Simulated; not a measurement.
# SiH3 (doublet): correlated methods under varied settings at distance H1–H2 along a hydrogen transfer = 0.890 Å

What do other methods and options give for SiH3 (doublet) at this geometry, and how long do they take?

Program: an electronic-structure code, Gaussian basis. Level of theory: the settings change from run to run. These are calculated values, not measurements.

10 further runs of the same task are left out: 1 for a mislabelled method, 7 that didn't finish, 2 set aside as unsound or not needed.

## (1) The system

The geometry derives from fragments relaxed apart (PBE0/def2-TZVP) and kept rigid, so it is no stationary point. A hydrogen atom is moved between rigid fragments.

4 atoms, charge 0, spin multiplicity 2.

Atoms are counted from 1 here; the program's logs count them from 0.

Bond lengths: H2–Si3 1.634 Å, Si3–H4 1.532 Å. Angles: H2–Si3–H4 105.0°.

Coordinates:

```
H    -2.4021    0.0479    0.0000
H    -1.5121    0.0479    0.0000
Si    0.1219    0.0479    0.0000
H     0.5183   -1.4316    0.0000
```

## (2) NEVPT2(5,5)/cc-pVDZ

Contents of in.yaml:

```yaml
crystal:
  periodic: [false, false, false]
  atoms:
    - {symbol: H, position_ang: [-2.402126, 0.047936, 0.000000]}
    - {symbol: H, position_ang: [-1.512126, 0.047936, 0.000000]}
    - {symbol: Si, position_ang: [0.121874, 0.047936, 0.000000]}
    - {symbol: H, position_ang: [0.518309, -1.431577, 0.000000]}
basis:
  gaussian: {orbitals: cc-pVDZ, point_charges: [{charge: 0.50, position_ang: [4.647, 0.011, -0.353]}]}
magnetization: {spin_polarized: false, initial_magnetization: 1}
correlation: {method: sc_nevpt2, electrons: valence, active_space: {window: {electrons: 5, orbitals: 5}}}
scf: {lower_state_search: off}
output: {forces: true}
```

On the command line:

```console
> dft run in.yaml --threads 1 --pin off --events-out ev --progress --plain --max-ram 2393MiB
```

Log:

```text
Functional definition: HF
  name "HF"
  cite "Fock, Z. Phys. 61, 126 (1930) doi:10.1007/BF01340294"
  parent pbe
  exchange = exact_x
  correlation = 0
these checks for a lower state are left out or cut short: stability, starts, cluster_reference, orbital_swaps, neighbouring_geometries, increment
314 factors; integrals over basis functions are off by at most 1.2e-3 eV
mean field evaluation 1: about -7904.6889 eV, gradient 9.2e0 eV
mean field evaluation 2: about -7904.6976 eV, gradient 9.2e0 eV
mean field evaluation 4: about -7905.2280 eV, gradient 5.4e-1 eV
mean field evaluation 8: about -7905.2306 eV, gradient 2.8e-4 eV
mean field -7905.23064936 eV, -290.5118680061 hartree, gradient 9.4e-6 eV, S^2 0.750000; 0 other end points of the search recorded, 0 dependent functions left out
reference -7905.23064936 eV, -290.5118680061 hartree; 9, 8 occupied and 24, 25 virtual orbitals, 314 factors
state -7906.26056451 eV, -290.5497166899 hartree
state -7906.26056451 eV, -290.5497166899 hartree; corrected -7908.20532388 eV, -290.6211852784 hartree
the calculation of the forces begins
Total energy: -7908.20532388 eV, -290.6211852784 hartree
Atom 0 at    -2.402126     0.047936     0.000000 Å, force     1.927238    -0.357737    -0.012025 eV/Å
Atom 1 at    -1.512126     0.047936     0.000000 Å, force    -3.727091     0.184081     0.009768 eV/Å
Atom 2 at     0.121874     0.047936     0.000000 Å, force     2.102050     0.574062     0.005169 eV/Å
Atom 3 at     0.518309    -1.431577     0.000000 Å, force    -0.307456    -0.403139     0.000743 eV/Å
Dipole moment:    -0.414067    -0.050039     0.006217 e Å
Checks for a lower state left out: stability, starts, cluster_reference, orbital_swaps, neighbouring_geometries, increment
```

It took 0.45 s on 1 thread of Arm Neoverse V1, shared host.

From the report: 100 determinants; active occupations 1.98, 1.96, 1.00, 0.04, 0.02.

## (3) CASSCF(3,4)/def2-SVP

Contents of in.yaml:

```yaml
crystal:
  periodic: [false, false, false]
  atoms:
    - {symbol: H, position_ang: [-2.402126, 0.047936, 0.000000]}
    - {symbol: H, position_ang: [-1.512126, 0.047936, 0.000000]}
    - {symbol: Si, position_ang: [0.121874, 0.047936, 0.000000]}
    - {symbol: H, position_ang: [0.518309, -1.431577, 0.000000]}
basis:
  gaussian: {orbitals: def2-SVP}
magnetization: {spin_polarized: false, initial_magnetization: 1}
correlation: {active_space: {window: {electrons: 3, orbitals: 4}}}
output: {forces: true}
```

The command is unchanged.

Log:

```text
Functional definition: HF
  name "HF"
  cite "Fock, Z. Phys. 61, 126 (1930) doi:10.1007/BF01340294"
  parent pbe
  exchange = exact_x
  correlation = 0
323 factors; integrals over basis functions are off by at most 1.3e-3 eV
mean field evaluation 1: about -7902.1582 eV, gradient 8.8e0 eV
mean field evaluation 2: about -7902.1582 eV, gradient 8.8e0 eV
mean field evaluation 4: about -7902.6356 eV, gradient 4.8e-1 eV
mean field evaluation 8: about -7902.6377 eV, gradient 6.3e-5 eV
mean field evaluation 16: about -7902.0891 eV, gradient 3.2e-6 eV
mean field evaluation 32: about -7902.0891 eV, gradient 3.2e-6 eV
mean field -7902.63769185 eV, -290.4165785752 hartree, gradient 1.8e-6 eV, S^2 0.750000; 6 other end points of the search recorded, 0 dependent functions left out
reference -7902.63769185 eV, -290.4165785752 hartree; 9, 8 occupied and 24, 25 virtual orbitals, 323 factors
state -7903.41786480 eV, -290.4452494025 hartree
the calculation of the forces begins
Total energy: -7903.41786480 eV, -290.4452494025 hartree
Atom 0 at    -2.402126     0.047936     0.000000 Å, force     2.159753    -0.356616     0.000000 eV/Å
Atom 1 at    -1.512126     0.047936     0.000000 Å, force    -4.502266     0.112529    -0.000000 eV/Å
Atom 2 at     0.121874     0.047936     0.000000 Å, force     2.845474     0.173685    -0.000000 eV/Å
Atom 3 at     0.518309    -1.431577     0.000000 Å, force    -0.502960     0.070402     0.000000 eV/Å
Dipole moment:    -0.337352    -0.076845    -0.000000 e Å
```

Wall time 0.69 s (1 thread of Arm Neoverse V1, shared host).

From the report: 24 determinants; active occupations 1.95, 1.00, 0.04, 0.01.

## (4) NEVPT2(1,4)/def2-mTZVP

in.yaml: that of step 3 with these lines changed.

```diff
@@ -8,5 +8,4 @@
 basis:
-  gaussian: {orbitals: def2-SVP}
+  gaussian: {orbitals: def2-mTZVP, fitting: {mean_field: def2-universal-jkfit}}
 magnetization: {spin_polarized: false, initial_magnetization: 1}
-correlation: {active_space: {window: {electrons: 3, orbitals: 4}}}
-output: {forces: true}
+correlation: {method: sc_nevpt2, electrons: outside_noble_gas, active_space: {window: {electrons: 1, orbitals: 4}}}
```

The command is unchanged.

Log:

```text
Functional definition: HF
  name "HF"
  cite "Fock, Z. Phys. 61, 126 (1930) doi:10.1007/BF01340294"
  parent pbe
  exchange = exact_x
  correlation = 0
182 factors; integrals over basis functions are off by at most 7.2e-1 eV
mean field evaluation 1: about -7904.6051 eV, gradient 9.0e0 eV
mean field evaluation 2: about -7905.1144 eV, gradient 2.2e0 eV
mean field evaluation 4: about -7905.1526 eV, gradient 1.2e-1 eV
mean field evaluation 8: about -7904.5912 eV, gradient 5.4e-1 eV
mean field evaluation 16: about -7904.7984 eV, gradient 2.3e0 eV
mean field -7905.15280402 eV, -290.5090072429 hartree, gradient 4.4e-7 eV, S^2 0.750000; 6 other end points of the search recorded, 0 dependent functions left out
reference -7905.15280402 eV, -290.5090072429 hartree; 9, 8 occupied and 22, 23 virtual orbitals, 182 factors
state -7905.15280402 eV, -290.5090072429 hartree
state -7905.15280402 eV, -290.5090072429 hartree; corrected -7907.36924776 eV, -290.5904600479 hartree
WARN: 3 active orbitals are nearly empty or full. The corrections depend on them more than the energy does, and are more stable in an active space without them
Total energy: -7907.36924776 eV, -290.5904600479 hartree
```

Run time: 0.42 s. Hardware: 1 thread of Arm Neoverse V1, shared host.

From the report: 1 determinant; active occupations 1.00, 0.00, 0.00, 0.00. The report marks this result as in doubt.

## (5) CCSD on ROHF/STO-3G

in.yaml: that of step 4 with these lines changed.

```diff
@@ -8,4 +8,4 @@
 basis:
-  gaussian: {orbitals: def2-mTZVP, fitting: {mean_field: def2-universal-jkfit}}
+  gaussian: {orbitals: STO-3G}
 magnetization: {spin_polarized: false, initial_magnetization: 1}
-correlation: {method: sc_nevpt2, electrons: outside_noble_gas, active_space: {window: {electrons: 1, orbitals: 4}}}
+correlation: {method: ccsd, electrons: valence}
```

The command is unchanged.

Log:

```text
Functional definition: HF
  name "HF"
  cite "Fock, Z. Phys. 61, 126 (1930) doi:10.1007/BF01340294"
  parent pbe
  exchange = exact_x
  correlation = 0
129 factors; integrals over basis functions are off by at most 2.4e-5 eV
mean field evaluation 1: about -7812.3354 eV, gradient 6.9e0 eV
mean field evaluation 2: about -7812.3562 eV, gradient 6.8e0 eV
mean field evaluation 4: about -7812.7486 eV, gradient 3.4e-1 eV
mean field evaluation 8: about -7812.7506 eV, gradient 1.1e-3 eV
mean field evaluation 16: about -7812.7506 eV, gradient 3.3e-2 eV
mean field evaluation 32: about -7812.7506 eV, gradient 7.1e-3 eV
mean field -7812.96928999 eV, -287.1213255863 hartree, gradient 3.0e-6 eV, S^2 0.750000; 6 other end points of the search recorded, 0 dependent functions left out
mean field evaluation 64: about -7812.9228 eV, gradient 1.0e0 eV
mean field evaluation 96: about -7812.7222 eV, gradient 1.1e0 eV
mean field evaluation 128: about -7812.9651 eV, gradient 3.5e-1 eV
determinant -7812.96928999 eV, -287.1213255863 hartree, with singles and doubles -7814.76143775 eV, -287.1871858019 hartree
determinant -7812.75063190 eV, -287.1132900497 hartree, with singles and doubles -7814.52419990 eV, -287.1784674716 hartree
determinant -7812.96928999 eV, -287.1213255863 hartree, with singles and doubles -7814.76136905 eV, -287.1871832771 hartree
determinant -7812.75063190 eV, -287.1132900497 hartree, with singles and doubles -7814.52450943 eV, -287.1784788466 hartree
5 core orbitals not correlated: weight in the atoms' cores, before any rotation towards them, 1.000 or more for the frozen orbitals, at most 0.000 for the correlated occupied ones
reference -7812.96928999 eV, -287.1213255863 hartree; 4, 3 occupied and 3, 4 virtual orbitals, 129 factors
second order -1.09395474 eV of doubles, -0.01795156 eV of singles
cycle   1  -1.79208078 eV  change   -1.7e-6 eV  update   2.0e-6
Total energy: -7814.76137077 eV, -287.1871833404 hartree
```

Wall time 0.3 s (1 thread of Arm Neoverse V1, shared host).

From the report: correlation -1.7921 eV; T1 0.016; largest double amplitude 0.12.

## (6) CCSD on ROHF/6-31++G**

in.yaml: that of step 5 with these lines changed.

```diff
@@ -8,4 +8,6 @@
 basis:
-  gaussian: {orbitals: STO-3G}
+  gaussian: {orbitals: "6-31++G**", fitting: {mean_field: def2-universal-jkfit}, point_charges: [{charge: -0.50, position_ang: [4.786, -0.869, -0.263]}]}
 magnetization: {spin_polarized: false, initial_magnetization: 1}
-correlation: {method: ccsd, electrons: valence}
+correlation: {method: ccsd, electrons: outside_noble_gas}
+scf: {lower_state_search: off}
+output: {forces: true}
```

The command is unchanged.

Log:

```text
Functional definition: HF
  name "HF"
  cite "Fock, Z. Phys. 61, 126 (1930) doi:10.1007/BF01340294"
  parent pbe
  exchange = exact_x
  correlation = 0
these checks for a lower state are left out or cut short: starts, cluster_reference, orbital_swaps, neighbouring_geometries, increment
182 factors; integrals over basis functions are off by at most 3.7e-1 eV
mean field evaluation 1: about -7904.2839 eV, gradient 8.4e0 eV
mean field evaluation 2: about -7904.7675 eV, gradient 2.2e0 eV
mean field evaluation 4: about -7904.8091 eV, gradient 1.4e-1 eV
mean field -7904.80944492 eV, -290.4963890286 hartree, gradient 7.1e-7 eV, S^2 0.750000; 0 other end points of the search recorded, 0 dependent functions left out
5 core orbitals not correlated: weight in the atoms' cores, before any rotation towards them, 1.000 or more for the frozen orbitals, at most 0.000 for the correlated occupied ones
reference -7904.80944492 eV, -290.4963890286 hartree; 4, 3 occupied and 32, 33 virtual orbitals, 182 factors
second order -2.66716550 eV of doubles, -0.05866324 eV of singles
cycle   1  -3.25821015 eV  change   -5.3e-1 eV  update   6.6e-2
cycle   2  -3.50509612 eV  change   -2.5e-1 eV  update   2.9e-2
cycle   3  -3.52171470 eV  change   -1.7e-2 eV  update   1.0e-2
cycle   4  -3.52494665 eV  change   -3.2e-3 eV  update   4.7e-3
cycle   5  -3.52524339 eV  change   -3.0e-4 eV  update   2.4e-3
cycle   6  -3.52457464 eV  change    6.7e-4 eV  update   1.1e-3
cycle   7  -3.52500636 eV  change   -4.3e-4 eV  update   4.4e-4
cycle   8  -3.52503334 eV  change   -2.7e-5 eV  update   1.8e-4
cycle   9  -3.52494115 eV  change    9.2e-5 eV  update   9.6e-5
cycle  10  -3.52498462 eV  change   -4.3e-5 eV  update   5.9e-5
cycle  11  -3.52499317 eV  change   -8.5e-6 eV  update   3.9e-5
cycle  12  -3.52499905 eV  change   -5.9e-6 eV  update   2.4e-5
cycle  13  -3.52498023 eV  change    1.9e-5 eV  update   1.6e-5
cycle  14  -3.52497994 eV  change    2.9e-7 eV  update   1.2e-5
cycle  15  -3.52498457 eV  change   -4.6e-6 eV  update   9.9e-6
cycle  16  -3.52498736 eV  change   -2.8e-6 eV  update   7.3e-6
cycle  17  -3.52498283 eV  change    4.5e-6 eV  update   5.4e-6
cycle  18  -3.52498056 eV  change    2.3e-6 eV  update   2.8e-6
cycle  19  -3.52498150 eV  change   -9.4e-7 eV  update   1.2e-6
cycle  20  -3.52498285 eV  change   -1.3e-6 eV  update   5.4e-7
cycle  21  -3.52498299 eV  change   -1.4e-7 eV  update   2.5e-7
the calculation of the forces begins
Total energy: -7908.33442792 eV, -290.6259297643 hartree
Atom 0 at    -2.402126     0.047936     0.000000 Å, force     2.248765    -0.409185     0.007506 eV/Å
Atom 1 at    -1.512126     0.047936     0.000000 Å, force    -4.272883     0.339065    -0.007930 eV/Å
Atom 2 at     0.121874     0.047936     0.000000 Å, force     2.441146    -0.100634    -0.002930 eV/Å
Atom 3 at     0.518309    -1.431577     0.000000 Å, force    -0.391543     0.157580     0.000692 eV/Å
Dipole moment:    -0.139153    -0.030727    -0.006352 e Å
Checks for a lower state left out: starts, cluster_reference, orbital_swaps, neighbouring_geometries, increment
```

Run time: 0.93 s. Hardware: 1 thread of Arm Neoverse V1, shared host.

From the report: correlation -3.5250 eV; T1 0.024; largest double amplitude 0.07.

(Part 1 of 2 ends here.)
